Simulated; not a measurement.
# C3H3F3: one molecule under many settings

How do the results and run time of C3H3F3 respond when the settings are drawn wide?

Program: an electronic-structure code, Gaussian basis. Level of theory: the settings change from run to run. These are calculated values, not measurements.

## 1. The geometry

An earlier PBE0-D4 in a triple-zeta def2 set relaxation fixed the geometry.

9 atoms, charge 0, spin multiplicity 1.

Atoms are counted from 1 here; the program's logs count them from 0.

Bond lengths: F1–C2 1.352 Å, C2–C3 1.519 Å, C2–C4 1.477 Å, C2–H7 1.085 Å, C3–C4 1.480 Å, C3–H8 1.083 Å, C3–H9 1.082 Å, C4–F5 1.334 Å, C4–F6 1.341 Å. Angles: F1–C2–C3 117.9°, F1–C2–C4 118.7°, F1–C2–H7 113.2°, C3–C2–C4 59.2°, C3–C2–H7 118.9°, C4–C2–H7 118.8°, C2–C3–C4 59.0°, C2–C3–H8 115.8°, C2–C3–H9 118.2°, C4–C3–H8 115.6°, C4–C3–H9 119.4°, H8–C3–H9 116.5°, C2–C4–C3 61.8°, C2–C4–F5 119.5°, C2–C4–F6 119.0°, C3–C4–F5 119.2°, C3–C4–F6 119.7°, F5–C4–F6 110.4°.

## 2. B97M-V/aug-pcseg-2

Set apart from the defaults: relativity set to none, the search for lower states set to off.

in.yaml reads:

```yaml
crystal:
  periodic: [false, false, false]
  atoms:
    - {symbol: F, position_ang: [-1.468405, -0.884079, 0.910534]}
    - {symbol: C, position_ang: [-0.385813, -0.087169, 0.764667]}
    - {symbol: C, position_ang: [0.712329, -0.545730, -0.179153]}
    - {symbol: C, position_ang: [-0.171096, 0.588366, -0.531532]}
    - {symbol: F, position_ang: [-1.067688, 0.435871, -1.507796]}
    - {symbol: F, position_ang: [0.319425, 1.835929, -0.539762]}
    - {symbol: H, position_ang: [-0.111433, 0.432558, 1.676291]}
    - {symbol: H, position_ang: [0.521310, -1.470128, -0.710838]}
    - {symbol: H, position_ang: [1.739972, -0.351919, 0.100291]}
basis:
  gaussian: {orbitals: aug-pcseg-2}
hamiltonian: {xc: {name: B97M-V}, pseudopotentials: {relativity: none}}
scf: {lower_state_search: off}
output: {forces: true}
```

Run with:

```bash
$ dft run in.yaml --threads 4 --pin off --events-out ev --progress --plain --max-ram 10444MiB
```

Output, cut to the lines that bear on the results:

```text
Functional definition: B97M-V
  name "B97M-V"
  cite "Mardirossian & Head-Gordon, J. Chem. Phys. 142, 074111 (2015) doi:10.1063/1.4907719"
  cite "Becke, J. Chem. Phys. 107, 8554 (1997) doi:10.1063/1.475007"
  cite "Vydrov & Van Voorhis, J. Chem. Phys. 133, 244103 (2010) doi:10.1063/1.3521275"
  # Of w^i u^j: cxij and so on, Table III.
[...]
  gx(w, u) = cx00 + cx01*u + cx02*u^2 + (cx10 + cx11*u)*w
  gss(w, u) = css00 + css02*u^2 + css10*w + (css32*w^3 + css42*w^4)*u^2
  gos(w, u) = cos00 + cos01*u + cos03*u^3 + cos10*w + cos32*w^3*u^2
[...]
      + integral(e_c_pw_mod_opposite_spin*gos(b97_w_opposite, b97_u_opposite)) + vv10(b, c)
[...]
1380 factors; their error is unknown
[...]
mean field -11310.56060257 eV, -415.6554355713 hartree, gradient 7.8e-6 eV, S^2 0.000000; 0 other end points of the search recorded, 0 dependent functions left out
[...]
reference -11310.56069748 eV, -415.6554390590 hartree; 24, 24 occupied and 321, 321 virtual orbitals, 1380 factors
Total energy: -11310.56069748 eV, -415.6554390590 hartree
Atom 0 at    -1.468405    -0.884079     0.910534 Å, force    -0.036037    -0.051990    -0.029176 eV/Å
Atom 1 at    -0.385813    -0.087169     0.764667 Å, force     0.172038     0.303610     0.094674 eV/Å
Atom 2 at     0.712329    -0.545730    -0.179153 Å, force     0.086972    -0.058783    -0.103483 eV/Å
Atom 3 at    -0.171096     0.588366    -0.531532 Å, force     0.050546    -0.232274     0.210580 eV/Å
Atom 4 at    -1.067688     0.435871    -1.507796 Å, force    -0.008698     0.006681    -0.013446 eV/Å
Atom 5 at     0.319425     1.835929    -0.539762 Å, force     0.001655     0.017387    -0.018464 eV/Å
Atom 6 at    -0.111433     0.432558     1.676291 Å, force    -0.077329    -0.137786    -0.201019 eV/Å
Atom 7 at     0.521310    -1.470128    -0.710838 Å, force     0.040029     0.205630     0.118953 eV/Å
Atom 8 at     1.739972    -0.351919     0.100291 Å, force    -0.229177    -0.052475    -0.058618 eV/Å
Dipole moment:     0.381241    -0.136811     0.196439 e Å
Checks for a lower state left out: stability, starts, cluster_reference, orbital_swaps, neighbouring_geometries, increment
```

It took 9.5 s on 4 threads of Intel Xeon Platinum 8375C at 2.90GHz, shared host; peak memory 0.61 GiB.

Largest force 0.362 eV/Å, dipole 2.16 D.

## 3. HSE06/cc-pVTZ

Set apart from the defaults: finite nuclei, D3(BJ) dispersion.

in.yaml: that of step 2 with these lines changed.

```diff
@@ -13,5 +13,4 @@
 basis:
-  gaussian: {orbitals: aug-pcseg-2}
-hamiltonian: {xc: {name: B97M-V}, pseudopotentials: {relativity: none}}
-scf: {lower_state_search: off}
+  gaussian: {orbitals: cc-pVTZ, nuclear_model: gaussian}
+hamiltonian: {xc: {name: HSE06}, dispersion: d3bj}
 output: {forces: true}
```

The command is unchanged.

Output, cut to the lines that bear on the results:

```text
Functional definition: HSE06
  name "HSE06"
  cite "Heyd, Scuseria & Ernzerhof, J. Chem. Phys. 118, 8207 (2003) doi:10.1063/1.1564060"
  cite "Krukau, Vydrov, Izmaylov & Scuseria, J. Chem. Phys. 125, 224106 (2006) doi:10.1063/1.2404663"
  cite "Heyd & Scuseria, J. Chem. Phys. 120, 7274 (2004) doi:10.1063/1.1668634"
  cite "Ernzerhof & Perdew, J. Chem. Phys. 109, 3313 (1998) doi:10.1063/1.476928"
  cite "Perdew, Burke & Ernzerhof, Phys. Rev. Lett. 77, 3865 (1996) doi:10.1103/PhysRevLett.77.3865"
  parent pbe
[...]
  # The whole range is PBE's own exchange, as in plane waves. The composition of these papers is wPBEh.
[...]
1137 factors; their error is unknown
96 factors; integrals over basis functions are off by at most 2.4e-7 eV
[...]
Total energy: -11301.39036157 eV, -415.3184354300 hartree
Atom 0 at    -1.468405    -0.884079     0.910534 Å, force     0.019384     0.007040    -0.009376 eV/Å
Atom 1 at    -0.385813    -0.087169     0.764667 Å, force    -0.050577     0.001682     0.037407 eV/Å
Atom 2 at     0.712329    -0.545730    -0.179153 Å, force     0.055131    -0.028590    -0.017758 eV/Å
Atom 3 at    -0.171096     0.588366    -0.531532 Å, force    -0.017523     0.044663    -0.007827 eV/Å
Atom 4 at    -1.067688     0.435871    -1.507796 Å, force     0.007246    -0.012389     0.010148 eV/Å
Atom 5 at     0.319425     1.835929    -0.539762 Å, force     0.004886    -0.023059     0.002858 eV/Å
Atom 6 at    -0.111433     0.432558     1.676291 Å, force     0.006340    -0.007926    -0.022589 eV/Å
Atom 7 at     0.521310    -1.470128    -0.710838 Å, force    -0.007227     0.017638     0.011648 eV/Å
Atom 8 at     1.739972    -0.351919     0.100291 Å, force    -0.017660     0.000942    -0.004511 eV/Å
Dipole moment:     0.373293    -0.130848     0.195699 e Å
```

Wall time 4.5 s (4 threads of Intel Xeon Platinum 8375C at 2.90GHz, shared host); peak memory 0.57 GiB.

Largest force 0.065 eV/Å, dipole 2.12 D.

## 4. BLYP/def2-mTZVPP

This run has unrestricted orbitals, atoms shaken by 0.08 Å, a point charge of -1.00 e beside it, D3(BJ) dispersion.

in.yaml reads:

```yaml
crystal:
  periodic: [false, false, false]
  atoms:
    - {symbol: F, position_ang: [-1.464562, -0.895905, 1.140790]}
    - {symbol: C, position_ang: [-0.344932, -0.207367, 0.718852]}
    - {symbol: C, position_ang: [0.682038, -0.455002, -0.186238]}
    - {symbol: C, position_ang: [-0.168859, 0.593952, -0.469597]}
    - {symbol: F, position_ang: [-1.033918, 0.327820, -1.512035]}
    - {symbol: F, position_ang: [0.285028, 1.811796, -0.687230]}
    - {symbol: H, position_ang: [-0.135928, 0.462282, 1.719408]}
    - {symbol: H, position_ang: [0.546283, -1.410332, -0.659400]}
    - {symbol: H, position_ang: [1.802148, -0.254258, 0.084930]}
basis:
  gaussian: {orbitals: def2-mTZVPP, point_charges: [{charge: -1.00, position_ang: [6.062, 0.376, 0.468]}]}
magnetization: {spin_polarized: true, initial_magnetization: 0}
hamiltonian: {xc: {name: BLYP}, dispersion: d3bj}
output: {forces: true}
```

Same command.

Output, cut to the lines that bear on the results:

```text
Functional definition: BLYP
  name "BLYP"
  cite "Becke, Phys. Rev. A 38, 3098 (1988) doi:10.1103/PhysRevA.38.3098"
  cite "Lee, Yang & Parr, Phys. Rev. B 37, 785 (1988) doi:10.1103/PhysRevB.37.785"
[...]
1182 factors; their error is unknown
[...]
mean field -11310.24383873 eV, -415.6437947146 hartree, gradient 4.0e-5 eV, S^2 0.000000; 0 other end points of the search recorded, 0 dependent functions left out
[...]
reference -11310.24409969 eV, -415.6438043048 hartree; 24, 24 occupied and 120, 120 virtual orbitals, 1182 factors
Total energy: -11310.54336159 eV, -415.6548019766 hartree
Atom 0 at    -1.464562    -0.895905     1.140790 Å, force    -0.380310    -1.189914    -1.126583 eV/Å
Atom 1 at    -0.344932    -0.207367     0.718852 Å, force    -1.996756     5.005528     8.236747 eV/Å
Atom 2 at     0.682038    -0.455002    -0.186238 Å, force     6.919971    -4.083866    -0.269904 eV/Å
Atom 3 at    -0.168859     0.593952    -0.469597 Å, force    -2.443150     0.514396    -3.494442 eV/Å
Atom 4 at    -1.033918     0.327820    -1.512035 Å, force    -1.188637    -0.200473    -0.759019 eV/Å
Atom 5 at     0.285028     1.811796    -0.687230 Å, force     0.523738     2.207410     0.852529 eV/Å
Atom 6 at    -0.135928     0.462282     1.719408 Å, force     0.302260    -1.456736    -2.184622 eV/Å
Atom 7 at     0.546283    -1.410332    -0.659400 Å, force     0.165472    -0.324253    -1.082793 eV/Å
Atom 8 at     1.802148    -0.254258     0.084930 Å, force    -1.809098    -0.447452    -0.172296 eV/Å
Dipole moment:     0.613115    -0.138947     0.198983 e Å
```

Wall time 2.5 s (4 threads of Intel Xeon Platinum 8375C at 2.90GHz, shared host).

Largest force 9.843 eV/Å, dipole 3.17 D, ⟨S²⟩ 0.000.

## 5. PBE0/aug-cc-pVTZ

Options: charge +1, multiplicity 2, D3(BJ) dispersion, the search for lower states set to off.

in.yaml reads:

```yaml
crystal:
  periodic: [false, false, false]
  atoms:
    - {symbol: F, position_ang: [-1.468405, -0.884079, 0.910534]}
    - {symbol: C, position_ang: [-0.385813, -0.087169, 0.764667]}
    - {symbol: C, position_ang: [0.712329, -0.545730, -0.179153]}
    - {symbol: C, position_ang: [-0.171096, 0.588366, -0.531532]}
    - {symbol: F, position_ang: [-1.067688, 0.435871, -1.507796]}
    - {symbol: F, position_ang: [0.319425, 1.835929, -0.539762]}
    - {symbol: H, position_ang: [-0.111433, 0.432558, 1.676291]}
    - {symbol: H, position_ang: [0.521310, -1.470128, -0.710838]}
    - {symbol: H, position_ang: [1.739972, -0.351919, 0.100291]}
basis:
  gaussian: {orbitals: aug-cc-pVTZ}
total_charge: 1
magnetization: {spin_polarized: true, initial_magnetization: 1}
hamiltonian: {xc: {name: PBE0}, dispersion: d3bj}
scf: {lower_state_search: off}
output: {forces: true}
```

Launched as before.

Output, cut to the lines that bear on the results:

```text
Functional definition: PBE0
  name "PBE0"
  cite "Adamo & Barone, J. Chem. Phys. 110, 6158 (1999) doi:10.1063/1.478522"
  cite "Perdew, Burke & Ernzerhof, Phys. Rev. Lett. 77, 3865 (1996) doi:10.1103/PhysRevLett.77.3865"
  parent pbe
[...]
1416 factors; their error is unknown
[...]
mean field -11291.13076656 eV, -414.9414022678 hartree, gradient 8.5e-6 eV, S^2 0.753123; 0 other end points of the search recorded, 0 dependent functions left out
[...]
reference -11291.13080305 eV, -414.9414036088 hartree; 24, 23 occupied and 321, 322 virtual orbitals, 1416 factors
Total energy: -11291.24992775 eV, -414.9457813609 hartree
Atom 0 at    -1.468405    -0.884079     0.910534 Å, force     1.449788     1.691022    -0.608479 eV/Å
Atom 1 at    -0.385813    -0.087169     0.764667 Å, force    -0.103964    -5.138632     3.609005 eV/Å
Atom 2 at     0.712329    -0.545730    -0.179153 Å, force    -1.140629    -0.750026     1.612630 eV/Å
Atom 3 at    -0.171096     0.588366    -0.531532 Å, force     0.221352     4.744041    -6.927989 eV/Å
Atom 4 at    -1.067688     0.435871    -1.507796 Å, force     1.210915     0.103798     2.037661 eV/Å
Atom 5 at     0.319425     1.835929    -0.539762 Å, force    -1.040618    -2.129954     0.542770 eV/Å
Atom 6 at    -0.111433     0.432558     1.676291 Å, force    -0.292955     0.740414    -0.078743 eV/Å
Atom 7 at     0.521310    -1.470128    -0.710838 Å, force    -0.376029     0.055944    -0.270784 eV/Å
Atom 8 at     1.739972    -0.351919     0.100291 Å, force     0.072140     0.683393     0.083929 eV/Å
Dipole moment:     0.597986    -0.246520     0.325310 e Å
Checks for a lower state left out: stability, starts, cluster_reference, orbital_swaps, neighbouring_geometries, increment
```

Wall time 14 s (4 threads of Intel Xeon Platinum 8375C at 2.90GHz, shared host); peak memory 1.4 GiB.

Largest force 8.400 eV/Å, ⟨S²⟩ 0.753.

(Continued in part 2 of 2.)
